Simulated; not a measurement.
# B2H2+ (doublet): correlated methods under varied settings

Aim: run B2H2+ (doublet) at one geometry under a spread of methods and options, and see what each costs and gives.

The runs use an electronic-structure code, Gaussian basis; the settings change from run to run.

11 further runs of the same task are left out: 3 that didn't finish, 8 set aside as unsound or not needed.

### Step 1. The geometry

The geometry is a PBE0/def2-TZVP stationary point (not a proven minimum) of the parent state, kept for this charge and spin.

4 atoms, charge 1, spin multiplicity 2.

Atoms are counted from 1 here; the program's logs count them from 0.

Bond lengths: B1–B2 1.525 Å, B1–H3 1.176 Å, B2–H4 1.176 Å. Angles: B2–B1–H3 180.0°, B1–B2–H4 180.0°.

### Step 2. NEVPT4(SD)(1,2)/6-31G

File in.yaml:

```yaml
crystal:
  periodic: [false, false, false]
  atoms:
    - {symbol: B, position_ang: [0.000000, 0.000000, 0.762520]}
    - {symbol: B, position_ang: [0.000000, 0.000000, -0.762520]}
    - {symbol: H, position_ang: [0.000000, 0.000000, 1.938254]}
    - {symbol: H, position_ang: [0.000000, 0.000000, -1.938254]}
basis:
  gaussian: {orbitals: 6-31G}
total_charge: 1
magnetization: {spin_polarized: false, initial_magnetization: 1}
correlation: {method: fic_nevpt4_sd, electrons: valence, active_space: {window: {electrons: 1, orbitals: 2}}}
```

Run with:

```bash
> dft run in.yaml --threads 1 --pin off --events-out ev --progress --plain --max-ram 2393MiB
```

What it wrote:

```text
Functional definition: HF
  name "HF"
  cite "Fock, Z. Phys. 61, 126 (1930) doi:10.1007/BF01340294"
  parent pbe
  exchange = exact_x
  correlation = 0
316 factors; integrals over basis functions are off by at most 2.2e-4 eV
mean field evaluation 1: about -1362.7486 eV, gradient 1.0e1 eV
mean field evaluation 2: about -1362.7507 eV, gradient 1.0e1 eV
mean field evaluation 4: about -1363.2716 eV, gradient 1.8e-1 eV
mean field evaluation 8: about -1363.2718 eV, gradient 1.9e-4 eV
mean field evaluation 16: about -1363.2718 eV, gradient 4.7e-7 eV
mean field -1363.27175541 eV, -50.0993129524 hartree, gradient 7.0e-7 eV, S^2 0.750000; 2 other end points of the search recorded, 0 dependent functions left out
reference -1363.27175541 eV, -50.0993129524 hartree; 6, 5 occupied and 16, 17 virtual orbitals, 316 factors
state -1363.27175541 eV, -50.0993129524 hartree
state -1363.27175541 eV, -50.0993129524 hartree; corrected -1365.60516713 eV, -50.1850642517 hartree
WARN: 1 active orbitals are nearly empty or full. The corrections depend on them more than the energy does, and are more stable in an active space without them
Total energy: -1365.60516713 eV, -50.1850642517 hartree
```

Run time: 1.2 s. Hardware: 1 thread of AMD EPYC, shared host.

From the report: 1 determinant; active occupations 1.00, 0.00. The report marks this result as in doubt.

### Step 3. NEVPT2(1,6)/6-31G

Changes to in.yaml since step 2:

```diff
@@ -11,2 +11,3 @@
 magnetization: {spin_polarized: false, initial_magnetization: 1}
-correlation: {method: fic_nevpt4_sd, electrons: valence, active_space: {window: {electrons: 1, orbitals: 2}}}
+hamiltonian: {pseudopotentials: {relativity: scalar}}
+correlation: {method: sc_nevpt2, electrons: valence, active_space: {window: {electrons: 1, orbitals: 6}, states: [{multiplicity: 2, weights: [0.5, 1, 0.5, 0.5]}]}}
```

The command is unchanged.

What it wrote, cut to the lines that bear on the results:

```text
Functional definition: HF
  name "HF"
  cite "Fock, Z. Phys. 61, 126 (1930) doi:10.1007/BF01340294"
  parent pbe
[...]
480 factors; integrals over basis functions are off by at most 1.5e-7 eV
[...]
mean field -1363.62457699 eV, -50.1122789066 hartree, gradient 7.0e-7 eV, S^2 0.750000; 2 other end points of the search recorded, 0 dependent functions left out
reference -1363.62457699 eV, -50.1122789066 hartree; 6, 5 occupied and 16, 17 virtual orbitals, 480 factors
state -1363.61901184 eV, -50.1120743910 hartree
state -1363.61901184 eV, -50.1120743910 hartree
state -1357.50460587 eV, -49.8873741160 hartree
state -1357.50460587 eV, -49.8873741160 hartree
state -1363.61901184 eV, -50.1120743910 hartree; corrected -1365.35524684 eV, -50.1758798502 hartree
state -1363.61901184 eV, -50.1120743910 hartree; corrected -1365.35524683 eV, -50.1758798502 hartree
state -1357.50460587 eV, -49.8873741160 hartree; corrected -1359.45990052 eV, -49.9592298691 hartree
state -1357.50460587 eV, -49.8873741160 hartree; corrected -1359.45990052 eV, -49.9592298691 hartree
an earlier search ended where averaged states of different weights were degenerate, so these states were given the mean of their weights and the orbitals were optimised with it
WARN: 2 active orbitals are nearly empty or full. The corrections depend on them more than the energy does, and are more stable in an active space without them
Total energy: -1362.99710831 eV, -50.0892198577 hartree
Relativity: scalar
```

It took 1.6 s on 1 thread of AMD EPYC, shared host.

From the report: 1 determinant; active occupations (of the averaged states) 0.30, 0.30, 0.20, 0.20, 0.00, 0.00. The report marks this result as in doubt.

### Step 4. MRCISD+Q(relaxed)(1,8)/6-31G

File in.yaml:

```yaml
crystal:
  periodic: [false, false, false]
  atoms:
    - {symbol: B, position_ang: [0.000000, 0.000000, 0.762520]}
    - {symbol: B, position_ang: [0.000000, 0.000000, -0.762520]}
    - {symbol: H, position_ang: [0.000000, 0.000000, 1.938254]}
    - {symbol: H, position_ang: [0.000000, 0.000000, -1.938254]}
basis:
  gaussian: {orbitals: 6-31G, fitting: {mean_field: def2-universal-jkfit}}
total_charge: 1
magnetization: {spin_polarized: false, initial_magnetization: 1}
correlation: {method: fic_mrcisd_q_relaxed, electrons: all, active_space: {window: {electrons: 1, orbitals: 8}, states: [{multiplicity: 2, weights: [1, 1]}], root: 0}}
accuracy: high
scf: {lower_state_search: off}
```

The command is unchanged.

What it wrote, cut to the lines that bear on the results:

```text
Functional definition: HF
  name "HF"
  cite "Fock, Z. Phys. 61, 126 (1930) doi:10.1007/BF01340294"
  parent pbe
[...]
186 factors; integrals over basis functions are off by at most 3.4e-2 eV
[...]
mean field -1363.27193364 eV, -50.0993195023 hartree, gradient 2.1e-8 eV, S^2 0.750000; 0 other end points of the search recorded, 0 dependent functions left out
reference -1363.27193364 eV, -50.0993195023 hartree; 6, 5 occupied and 16, 17 virtual orbitals, 186 factors
state -1363.27193364 eV, -50.0993195023 hartree
state -1363.27193364 eV, -50.0993195023 hartree
contracted CI cycle   1: correlation 0.00000000 eV, 0.0000000000 hartree, residual 1.17e1 eV
contracted CI cycle   2: correlation -2.25971945 eV, -0.0830431583 hartree, residual 2.23e0 eV
contracted CI cycle   3: correlation -2.35459015 eV, -0.0865295921 hartree, residual 7.02e-1 eV
contracted CI cycle   4: correlation -2.36010897 eV, -0.0867324050 hartree, residual 2.15e-1 eV
[...]
contracted CI cycle   8: correlation -2.36074794 eV, -0.0867558865 hartree, residual 3.49e-3 eV
contracted CI cycle   9: correlation -2.36074813 eV, -0.0867558934 hartree, residual 9.04e-4 eV
contracted CI cycle  10: correlation -2.36074814 eV, -0.0867558939 hartree, residual 2.55e-4 eV
contracted CI cycle  11: correlation -2.36074814 eV, -0.0867558939 hartree, residual 6.83e-5 eV
contracted CI cycle  12: correlation -2.36074814 eV, -0.0867558939 hartree, residual 2.05e-5 eV
contracted CI cycle  13: correlation -2.36074814 eV, -0.0867558939 hartree, residual 5.80e-6 eV
state -1363.27193364 eV, -50.0993195023 hartree; corrected -1365.76262491 eV, -50.1908507182 hartree
state -1363.27193364 eV, -50.0993195023 hartree; corrected -1365.76262491 eV, -50.1908507182 hartree
WARN: 6 active orbitals are nearly empty or full. The corrections depend on them more than the energy does, and are more stable in an active space without them
Total energy: -1365.76262491 eV, -50.1908507182 hartree
Checks for a lower state left out: stability, starts, cluster_reference, orbital_swaps, neighbouring_geometries, increment
```

It took 9.5 s on 1 thread of AMD EPYC, shared host.

From the report: 1 determinant; active occupations (of the averaged states) 0.50, 0.50, 0.00, 0.00, 0.00, 0.00, 0.00, 0.00. The report marks this result as in doubt.

### Step 5. MRCISD+Q(relaxed)(1,9)/6-31G

File in.yaml:

```yaml
crystal:
  periodic: [false, false, false]
  atoms:
    - {symbol: B, position_ang: [0.000000, 0.000000, 0.762520]}
    - {symbol: B, position_ang: [0.000000, 0.000000, -0.762520]}
    - {symbol: H, position_ang: [0.000000, 0.000000, 1.938254]}
    - {symbol: H, position_ang: [0.000000, 0.000000, -1.938254]}
basis:
  gaussian: {orbitals: 6-31G}
total_charge: 1
magnetization: {spin_polarized: false, initial_magnetization: 1}
correlation: {method: fic_mrcisd_q_relaxed, electrons: outside_noble_gas, active_space: {window: {electrons: 1, orbitals: 9}, states: [{multiplicity: 2, weights: [1, 1, 0.5, 1]}]}}
```

Same command.

What it wrote, cut to the lines that bear on the results:

```text
Functional definition: HF
  name "HF"
  cite "Fock, Z. Phys. 61, 126 (1930) doi:10.1007/BF01340294"
  parent pbe
[...]
480 factors; integrals over basis functions are off by at most 1.5e-7 eV
[...]
mean field -1363.27174566 eV, -50.0993125943 hartree, gradient 7.0e-7 eV, S^2 0.750000; 2 other end points of the search recorded, 0 dependent functions left out
reference -1363.27174566 eV, -50.0993125943 hartree; 6, 5 occupied and 16, 17 virtual orbitals, 480 factors
state -1363.26535266 eV, -50.0990776559 hartree
state -1363.26535266 eV, -50.0990776559 hartree
state -1357.15225379 eV, -49.8744254160 hartree
state -1357.15225379 eV, -49.8744254160 hartree
contracted CI cycle   1: correlation 0.00000000 eV, 0.0000000000 hartree, residual 1.07e1 eV
contracted CI cycle   2: correlation -2.19627491 eV, -0.0807116141 hartree, residual 1.96e0 eV
contracted CI cycle   3: correlation -2.29787607 eV, -0.0844453879 hartree, residual 5.15e-1 eV
[...]
contracted CI cycle   4: correlation -2.66274380 eV, -0.0978540298 hartree, residual 1.70e-1 eV
contracted CI cycle   5: correlation -2.66354856 eV, -0.0978836041 hartree, residual 6.02e-2 eV
contracted CI cycle   6: correlation -2.66364719 eV, -0.0978872289 hartree, residual 2.20e-2 eV
contracted CI cycle   7: correlation -2.66366196 eV, -0.0978877717 hartree, residual 8.74e-3 eV
contracted CI cycle   8: correlation -2.66366378 eV, -0.0978878383 hartree, residual 2.78e-3 eV
contracted CI cycle   9: correlation -2.66366393 eV, -0.0978878441 hartree, residual 7.40e-4 eV
state -1357.15225379 eV, -49.8744254160 hartree; corrected -1360.03319744 eV, -49.9802981425 hartree
state -1357.15225379 eV, -49.8744254160 hartree; corrected -1360.03319744 eV, -49.9802981425 hartree
an earlier search ended where averaged states of different weights were degenerate, so these states were given the mean of their weights and the orbitals were optimised with it
WARN: 5 active orbitals are nearly empty or full. The corrections depend on them more than the energy does, and are more stable in an active space without them
Total energy: -1363.27049079 eV, -50.0992664785 hartree
```

It took 21 s on 1 thread of AMD EPYC, shared host; peak memory 0.32 GiB.

From the report: 1 determinant; active occupations (of the averaged states) 0.29, 0.29, 0.21, 0.21, 0.00, 0.00, 0.00, 0.00, 0.00. The report marks this result as in doubt.

### Step 6. CCSDT(Q) on UHF/6-31G

File in.yaml:

```yaml
crystal:
  periodic: [false, false, false]
  atoms:
    - {symbol: B, position_ang: [0.000000, 0.000000, 0.762520]}
    - {symbol: B, position_ang: [0.000000, 0.000000, -0.762520]}
    - {symbol: H, position_ang: [0.000000, 0.000000, 1.938254]}
    - {symbol: H, position_ang: [0.000000, 0.000000, -1.938254]}
basis:
  gaussian: {orbitals: 6-31G}
total_charge: 1
magnetization: {spin_polarized: true, initial_magnetization: 1}
correlation: {method: ccsdt_q, electrons: all, diis_vectors: 12}
output: {forces: true}
```

Same command.

What it wrote, cut to the lines that bear on the results:

```text
Functional definition: HF
  name "HF"
  cite "Fock, Z. Phys. 61, 126 (1930) doi:10.1007/BF01340294"
  parent pbe
[...]
480 factors; integrals over basis functions are off by at most 1.5e-7 eV
[...]
mean field -1363.29652938 eV, -50.1002233791 hartree, gradient 6.2e-6 eV, S^2 0.753813; 2 other end points of the search recorded, 0 dependent functions left out
reference -1363.29652938 eV, -50.1002233791 hartree; 6, 5 occupied and 16, 17 virtual orbitals, 480 factors
second order -1.80669655 eV of doubles, -0.00000000 eV of singles
cycle   1  -2.22403427 eV  change   -4.2e-1 eV  update   5.1e-2
[...]
cycle  12  -2.46837032 eV  change   -1.9e-8 eV  update   1.2e-6
perturbative correction -0.00138000 eV, -0.0000507141 hartree
[...]
Total energy: -1365.76627970 eV, -50.1909850292 hartree
Atom 0 at     0.000000     0.000000     0.762520 Å, force    -0.000000    -0.000000     3.366126 eV/Å
Atom 1 at     0.000000     0.000000    -0.762520 Å, force     0.000000    -0.000000    -3.366126 eV/Å
Atom 2 at     0.000000     0.000000     1.938254 Å, force     0.000000     0.000000     0.185532 eV/Å
Atom 3 at     0.000000     0.000000    -1.938254 Å, force    -0.000000    -0.000000    -0.185532 eV/Å
Dipole moment:     0.000000     0.000000    -0.000000 e Å
```

It took 70 s on 1 thread of AMD EPYC, shared host; peak memory 0.38 GiB.

From the report: ⟨S²⟩ of the determinant 0.754 (pure doublet: 0.75); correlation -2.4698 eV; T1 0.006; largest double amplitude 0.07.

### Step 7. The runs in one table

 † marks a result that the program doubts.

| level | correlated | functions | energy (eV) | time |
| --- | --- | --- | --- | --- |
| NEVPT4(SD)(1,2)/6-31G † | valence | 22 | -1365.6052 | 1.2 s |
| NEVPT2(1,6)/6-31G (mean of several states, relativity set) † | valence | 22 | -1362.9971 | 1.6 s |
| MRCISD+Q(relaxed)(1,8)/6-31G (lowest root of an average) † | all | 22 | -1365.7626 | 9.5 s |
| MRCISD+Q(relaxed)(1,9)/6-31G (mean of several states) † | outside noble gas | 22 | -1363.2705 | 21 s |
| CCSDT(Q) on UHF/6-31G | all | 22 | -1365.7663 | 70 s |

### Step 8. Summary of results

```
quantity                           value
    runs                               5
quickest  NEVPT4(SD)(1,2)/6-31G †, 1.2 s
 slowest     CCSDT(Q) on UHF/6-31G, 70 s
```

Total energies in different bases, with other cores or another treatment of relativity can't be set against each other. CCSDT(Q) on UHF/6-31G took 57 times as long as NEVPT4(SD)(1,2)/6-31G †; the jobs differ in more than the method.
